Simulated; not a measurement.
# Data sheet: Al (DFT)

Al:
```cif
data_Al
_chemical_formula_sum 'Al1'
_space_group_name_H-M_alt 'P 1'
_space_group_IT_number 1
_cell_length_a 2.81657
_cell_length_b 2.81657
_cell_length_c 2.81657
_cell_angle_alpha 60.000
_cell_angle_beta 60.000
_cell_angle_gamma 60.000
loop_
_space_group_symop_operation_xyz
  'x, y, z'
loop_
_atom_site_label
_atom_site_type_symbol
_atom_site_fract_x
_atom_site_fract_y
_atom_site_fract_z
_atom_site_occupancy
Al1 Al 0.00000 0.00000 0.00000 1
```

Space group Fm-3m (No. 225), fcc (Cu type); conventional cell a = 3.983 Å, b = 3.983 Å, c = 3.983 Å, α = 90.00°, β = 90.00°, γ = 90.00°.

Method: the unnamed program at the LDA level (PAW). Structure relaxed to zero pressure with the same functional. Other levels are named where they apply.

Cell and energy:

- Volume per atom = 15.80 Å³
- Density = 2.84 g/cm³

Electronic structure:

- Electronic character = metallic (no gap)
- Density of states at the Fermi level = 0.38 states/eV per atom (mean over ±0.08 eV)

Mechanics:

- Bulk modulus (Birch–Murnaghan fit): 830 kbar
- Pressure derivative B′: 4.5
- Elastic constants (relaxed ions, GPa): C11 = 122, C12 = 65.1, C44 = 36.1
- Mechanical stability: stable (all eigenvalues of C positive)
- Hill bulk and shear moduli: 84.0 and 32.8 GPa
- Young's modulus: 87.0 GPa
- Poisson's ratio: 0.33
- Debye temperature from the elastic constants: 452 K

Measured values beside these (the calculation is for a static lattice, so differences also hold thermal and zero-point effects unless the basis says static lattice):

```tsv
quantity	measured	LDA	basis and source
a (Å)	4.018	3.983	static lattice; 0 K; static lattice: zero-point anharmonic expansion removed; as given in Daniel Mejia-Rodriguez, S. B. Trickey, Physical review. B. (2018), arXiv:1807.09216
B₀ (GPa)	80.8	83.0	static lattice; 0 K; corrected for temperature and zero-point phonon effects; as given in H. Levämäki, M. P. J. Punkkinen, K. Kokko et al., Physical Review B (2014), arXiv:1402.3671
C11 (GPa)	114	122	0 K or low temperature; 0 K; low-temperature values given for 0 K; zero-point effects included; as given in Changle Li, Song Lu, Levente Vitos, Scripta Materialia (2021), arXiv:2102.01972
C12 (GPa)	61.9	65.1	0 K or low temperature; 0 K; low-temperature values given for 0 K; zero-point effects included; as given in Changle Li, Song Lu, Levente Vitos, Scripta Materialia (2021), arXiv:2102.01972
C44 (GPa)	31.6	36.1	0 K or low temperature; 0 K; low-temperature values given for 0 K; zero-point effects included; as given in Changle Li, Song Lu, Levente Vitos, Scripta Materialia (2021), arXiv:2102.01972
```

Symmetry was held in the LDA relaxation. As this level gives no gap, shear constants depend on the k-mesh and smearing (Fermi–Dirac, 0.1 eV here).

Potentials: the earlier of the program's two PAW sets. The files were generated under PBE; for other functionals the program regenerates the frozen cores, and for LDA and PBEsol the local potential too.
